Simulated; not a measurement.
# BH₂+ (singlet): trial inputs and their diagnosis

3 inputs are run for BH₂+ (singlet) as typed; the log has to tell whether the result can be used and what must change.

Program: an electronic-structure code, Gaussian basis. Level of theory: the settings change from run to run. These are calculated values, not measurements.

35 further runs of the same task are left out: 17 that didn't finish, 18 set aside as unsound or not needed.

## 1. The system

The geometry is a PBE0/def2-TZVP stationary point (not a proven minimum) of the parent state, kept for this charge and spin.

3 atoms, charge 1, spin multiplicity 1.

Atoms are counted from 1 here; the program's logs count them from 0.

Bond lengths: B1–H2 1.191 Å, B1–H3 1.191 Å. Angles: H2–B1–H3 129.4°.

## 2. Input 1

in.yaml reads:

```yaml
crystal:
  periodic: [false, false, false]
  atoms:
    - {symbol: B, position_ang: [0.000000, -0.080006, 0.000000]}
    - {symbol: H, position_ang: [0.000000, 0.429067, -1.077008]}
    - {symbol: H, position_ang: [0.000000, 0.429067, 1.077008]}
basis:
  gaussian: {orbitals: def2-SVP}
total_charge: 1
correlation: {method: fic_mrcisd_q, electrons: all, active_space: {window: {electrons: 3, orbitals: 2}}}
accuracy: high
```

Command:

```sh
$ dft run in.yaml --threads 1 --pin off --events-out ev --progress --plain --max-ram 2393MiB
```

Output:

```text
Functional definition: HF
  name "HF"
  cite "Fock, Z. Phys. 61, 126 (1930) doi:10.1007/BF01340294"
  parent pbe
  exchange = exact_x
  correlation = 0
475 factors; integrals over basis functions are off by at most 2.6e-9 eV
mean field evaluation 1: about -691.2100 eV, gradient 8.5e0 eV
mean field evaluation 2: about -691.2096 eV, gradient 8.5e0 eV
mean field evaluation 4: about -691.5460 eV, gradient 3.2e-1 eV
mean field evaluation 8: about -691.5468 eV, gradient 3.9e-8 eV
mean field -691.54682749 eV, -25.4138771630 hartree, gradient 4.7e-8 eV, S^2 0.000000; 0 other end points of the search recorded, 0 dependent functions left out
reference -691.54682749 eV, -25.4138771630 hartree; 3, 3 occupied and 21, 21 virtual orbitals, 475 factors
Error: 3 electrons in 2 orbitals form no window around the highest filled level of the reference
```

Wall time 0.09 s (1 thread of Arm Neoverse V2, shared host).

What is wrong: The run stopped with an error. The active window can't be built from these electrons and orbitals. Fix: choose counts that fit the spin, the electrons and the basis.

## 3. Input 2

in.yaml reads:

```yaml
crystal:
  periodic: [false, false, false]
  atoms:
    - {symbol: B, position_ang: [0.000000, -0.080006, 0.000000]}
    - {symbol: H, position_ang: [0.000000, 0.429067, -1.077008]}
    - {symbol: H, position_ang: [0.000000, 0.429067, 1.077008]}
basis:
  gaussian: {orbitals: x2c-TZVPPall}
total_charge: 1
magnetization: {spin_polarized: false}
hamiltonian: {xc: {name: B3LYP}}
correlation: {method: mp2, frozen_orbitals: {B: 9}}
output: {forces: true}
```

Same command.

Output:

```text
Functional definition: B3LYP
  name "B3LYP"
  cite "Stephens, Devlin, Chabalowski & Frisch, J. Phys. Chem. 98, 11623 (1994) doi:10.1021/j100096a001"
  cite "Becke, Phys. Rev. A 38, 3098 (1988) doi:10.1103/PhysRevA.38.3098"
  cite "Lee, Yang & Parr, Phys. Rev. B 37, 785 (1988) doi:10.1103/PhysRevB.37.785"
  cite "Vosko, Wilk & Nusair, Can. J. Phys. 58, 1200 (1980) doi:10.1139/p80-159"
  parameter a0 = 0.2
  parameter ax = 0.72
  parameter ac = 0.81
  exchange = (1 - a0 - ax)*slater_x + ax*b88_x + a0*exact_x
  correlation = (1 - ac)*vwn_rpa_c + ac*lyp_c
Error: "frozen_orbitals" has no count for H
```

Wall time 0.06 s (1 thread of Arm Neoverse V2, shared host).

**Diagnosis.** The run was refused. The frozen-orbital counts are incomplete or too large. Fix: leave frozen_orbitals out, or give each element a count that its core has.

## 4. Input 3

in.yaml reads:

```yaml
crystal:
  periodic: [false, false, false]
  atoms:
    - {symbol: B, position_ang: [0.000000, -0.080006, 0.000000]}
    - {symbol: H, position_ang: [0.000000, 0.429067, -1.077008]}
    - {symbol: H, position_ang: [0.000000, 0.429067, 1.077008]}
basis:
  gaussian: {orbitals: x2c-TZVPPall}
total_charge: 1
correlation: {active_space: {ras: {orbitals: [2, 0, 56], electrons: 5, max_holes: 2, max_particles: 2}, fixed_orbitals: true}}
```

Launched as before.

Output:

```text
Functional definition: HF
  name "HF"
  cite "Fock, Z. Phys. 61, 126 (1930) doi:10.1007/BF01340294"
  parent pbe
  exchange = exact_x
  correlation = 0
338 factors; integrals over basis functions are off by at most 1.1e-3 eV
mean field evaluation 1: about -692.2158 eV, gradient 9.1e0 eV
mean field evaluation 2: about -692.2141 eV, gradient 9.1e0 eV
mean field evaluation 4: about -692.5645 eV, gradient 3.6e-1 eV
mean field evaluation 8: about -692.5654 eV, gradient 1.0e-4 eV
mean field -692.56535440 eV, -25.4513073366 hartree, gradient 2.5e-6 eV, S^2 0.000000; 0 other end points of the search recorded, 0 dependent functions left out
reference -692.56535440 eV, -25.4513073366 hartree; 3, 3 occupied and 56, 56 virtual orbitals, 338 factors
Error: 5 electrons in 58 orbitals form no window around the highest filled level of the reference
```

Wall time 0.12 s (1 thread of Arm Neoverse V2, shared host).

What is wrong: The run stopped with an error. The electron count of the restricted space is wrong. Cure: count the correlated electrons again.

## 5. Summary

```csv
input,level,ended,cause,time
1,"MRCISD+Q(3,2)/def2-SVP",stopped by an error,the active window can't be built from these electrons and orbitals,0.09 s
2,MP2/x2c-TZVPPall,refused,the frozen-orbital counts are incomplete or too large,0.06 s
3,CISD/x2c-TZVPPall,stopped by an error,the electron count of the restricted space is wrong,0.12 s
```

2 stopped by an error, 1 refused.
